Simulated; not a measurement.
According to plane-wave PAW HSE06, BaTiO3 in the tetragonal phase (P4mm; Ba on 1b, Ti on 1a, O on 2c, O on 1a) relaxes to a = 3.950 Å, c = 4.139 Å.

The Kohn–Sham gap is 3.37 eV (indirect). The valence maximum lies at A and the conduction minimum at Γ. Gap from HSE06 with spin–orbit coupling: 3.37 eV (at the special points and the edges found without it).

The bulk modulus is 93.2 GPa. Bader charges are Ba +1.59, Ti +2.37, O -1.34 to -1.28 e.

Measured, for comparison: gap (eV) 3.26 [optical gap; temperature not stated; as given in Jiangang He, Cesare Franchini, Journal of Physics Condensed Matter (2017), arXiv:1706.08159] against 3.37 (3.37 with spin–orbit coupling). The calculation is for a static lattice.

Symmetry was held in the HSE06 relaxation. No spin polarisation was allowed. The hybrid was solved on a coarse mesh, the path and, where they were found, the r²SCAN edge points; its band edges are the extreme levels among these. Spin–orbit coupling is left out wherever it is not named.

Potentials: the earlier of the program's two PAW sets. The files were generated under PBE; for other functionals the program regenerates the frozen cores, and for LDA and PBEsol the local potential too.
